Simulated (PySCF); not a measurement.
# C2H5F: fields and orbitals

Aim: take C2H5F and analyse its density (charges, bond critical points, surface potential), see where an electron leaves and enters and measure its response to a uniform field.

Method: levels as typed in each script, gas phase, geometry from GFN2-xTB; program: PySCF 2.14.0.

## 1. Where the work starts

SMILES `CCF`, 8 atoms, charge 0, spin multiplicity 1.

Bond lengths: C1–C2 1.517 Å, C1–H4 1.086 Å, C1–H5 1.086 Å, C1–H6 1.088 Å, C2–F3 1.376 Å, C2–H7 1.094 Å, C2–H8 1.096 Å. Angles: C2–C1–H4 110.2°, C2–C1–H5 109.5°, C2–C1–H6 110.1°, H4–C1–H5 109.2°, H4–C1–H6 108.7°, H5–C1–H6 109.1°, C1–C2–F3 110.3°, C1–C2–H7 111.8°, C1–C2–H8 111.7°, F3–C2–H7 106.5°, F3–C2–H8 106.3°, H7–C2–H8 109.9°.

Geometry (Å):

```xyz
8
C2H5F
C     1.19747    0.21469    0.00034
C    -0.11841   -0.53999    0.00023
F    -1.17444    0.34138    0.00024
H     1.26941    0.84300    0.88340
H     2.02151   -0.49285   -0.00225
H     1.26729    0.84624   -0.88321
H    -0.23025   -1.16016    0.89467
H    -0.23240   -1.15688   -0.89822
```

## 2. Density, bond paths and surface potential (B3LYP/def2-svpd)

Input file input.py:

```python
import numpy as np
from pyscf import gto, scf, dft
from pyscf.scf import atom_ks, atom_hf
from scipy.linalg import block_diag

def solve(mol, dm0=None, hcore=None):
    mf = (dft.UKS if mol.spin else dft.RKS)(mol, xc='b3lyp')
    mf.grids.level = 3
    mf = mf.density_fit(auxbasis='def2-universal-jkfit')
    mf.conv_tol, mf.max_cycle = 1e-8, 80
    if hcore is not None:
        mf.get_hcore = lambda *args: hcore
    mf.kernel(dm0)
    if not mf.converged:
        mf = mf.newton().run(mf.mo_coeff, mf.mo_occ, max_cycle=30)
    assert mf.converged, 'SCF not converged'
    return mf

mol = gto.M(atom='''
C      1.19747     0.21469     0.00034
C     -0.11841    -0.53999     0.00023
F     -1.17444     0.34138     0.00024
H      1.26941     0.84300     0.88340
H      2.02151    -0.49285    -0.00225
H      1.26729     0.84624    -0.88321
H     -0.23025    -1.16016     0.89467
H     -0.23240    -1.15688    -0.89822
''', basis='def2-svpd', charge=0, spin=0, verbose=4)
mf = solve(mol)
mf.analyze()
# spherically averaged free atoms, for the promolecule
atm = atom_ks.get_atm_nrks(mol, xc='b3lyp')
pro = block_diag(*[(atm[a[0]][2] * atm[a[0]][3]) @ atm[a[0]][2].T for a in mol._atom])
np.savez('result.npz', e=mf.e_tot, c=mf.mo_coeff, occ=mf.mo_occ, eps=mf.mo_energy, pro=pro, dip=mf.dip_moment(verbose=0), s2=mf.spin_square()[0])
```

Run with:

```console
$ OMP_NUM_THREADS=1 python input.py
```

## 4. Removing and adding an electron (B3LYP/def2-svpd)

Edit input.py of step 2 so:

```diff
@@ -29,3 +29,12 @@
 mf = solve(mol)
-mf.analyze()
+out = dict(e0=mf.e_tot, dm0=mf.make_rdm1(), c=mf.mo_coeff, occ=mf.mo_occ, eps=mf.mo_energy)
+for name, dq, spin in [('cation', 1, 1)]:
+    ion = mol.copy().set(charge=mol.charge + dq, spin=spin).build()
+    mi = solve(ion)
+    if spin and dq > 0 and mol.nao < 130:
+        c, _, stable, _ = mi.stability(return_status=True)
+        if not stable:
+            mi = solve(ion, mi.make_rdm1(c, mi.mo_occ))
+    print(name, 'vertical energy change / eV', (mi.e_tot - mf.e_tot) * 27.211386)
+    out.update({'e_' + name: mi.e_tot, 'dm_' + name: mi.make_rdm1(), 's2_' + name: mi.spin_square()[0], 'eps_' + name: mi.mo_energy, 'occ_' + name: mi.mo_occ})
 # spherically averaged free atoms, for the promolecule
@@ -33,2 +42,2 @@
 pro = block_diag(*[(atm[a[0]][2] * atm[a[0]][3]) @ atm[a[0]][2].T for a in mol._atom])
-np.savez('result.npz', e=mf.e_tot, c=mf.mo_coeff, occ=mf.mo_occ, eps=mf.mo_energy, pro=pro, dip=mf.dip_moment(verbose=0), s2=mf.spin_square()[0])
+np.savez('result.npz', pro=pro, **out)
```

## 6. Response to an electric field (B3LYP/def2-svpd)

Edit input.py of step 4 so:

```diff
@@ -28,13 +28,10 @@
 ''', basis='def2-svpd', charge=0, spin=0, verbose=4)
+field = np.array([0.004, 0.0, 0.0])  # atomic units
+mol.set_common_orig(mol.atom_charges() @ mol.atom_coords() / mol.atom_charges().sum())
 mf = solve(mol)
-out = dict(e0=mf.e_tot, dm0=mf.make_rdm1(), c=mf.mo_coeff, occ=mf.mo_occ, eps=mf.mo_energy)
-for name, dq, spin in [('cation', 1, 1)]:
-    ion = mol.copy().set(charge=mol.charge + dq, spin=spin).build()
-    mi = solve(ion)
-    if spin and dq > 0 and mol.nao < 130:
-        c, _, stable, _ = mi.stability(return_status=True)
-        if not stable:
-            mi = solve(ion, mi.make_rdm1(c, mi.mo_occ))
-    print(name, 'vertical energy change / eV', (mi.e_tot - mf.e_tot) * 27.211386)
-    out.update({'e_' + name: mi.e_tot, 'dm_' + name: mi.make_rdm1(), 's2_' + name: mi.spin_square()[0], 'eps_' + name: mi.mo_energy, 'occ_' + name: mi.mo_occ})
+out = dict(dm0=mf.make_rdm1(), d0=mf.dip_moment(unit='AU'), e0=mf.e_tot)
+for name, sign in (('p', 1), ('m', -1)):
+    h = mf.get_hcore() + sign * np.einsum('x,xij->ij', field, mol.intor('int1e_r'))
+    mi = solve(mol, mf.make_rdm1(), h)
+    out.update({'dm' + name: mi.make_rdm1(), 'd' + name: mi.dip_moment(unit='AU'), 'e' + name: mi.e_tot})
 # spherically averaged free atoms, for the promolecule
```

(Steps that only read results are left out.)

**Question.** What will these runs give? Wanted: dipole moment; HOMO, LUMO; vertical ionisation energy; polarisability along the field.

**Answer**, as computed:

```
                                        quantity           value
                 dipole moment (B3LYP/def2-svpd)          1.92 D
                    HOMO, LUMO (B3LYP/def2-svpd)  -9.23, 0.51 eV
    vertical ionisation energy (B3LYP/def2-svpd)        12.12 eV
polarisability along the field (B3LYP/def2-svpd)      30.4 bohr³
```

In words: At B3LYP/def2-svpd: The highest Hirshfeld charge is on H5 (+0.04 e), the lowest on F3 (−0.15 e). A measured dipole moment of C2H5F is 1.96 D (NIST CCCBDB Release 22 (SRD 101), experimental dipoles); the calculated 1.92 D misses it by -0.04 D. The geometry is from GFN2-xTB, and vibration is left out. The ionisation energy from two SCF runs, 12.12 eV, lies 2.9 eV above −ε(HOMO) = 9.23 eV of the same level, B3LYP/def2-svpd, since self-interaction lifts this functional's HOMO. All values hold at the given geometry, in the gas phase.

**Sources of the measured values.**

NIST CCCBDB Release 22 (SRD 101), experimental dipoles reports, for the gas of C2H5F: dipole moment 1.96 D.

Time and hardware: 3 timed runs behind this (inputs of 8 atoms) took 11 s to 2.8 min of wall time each, on one thread of Arm Neoverse N1. The hosts were shared with other jobs, which can slow a run.
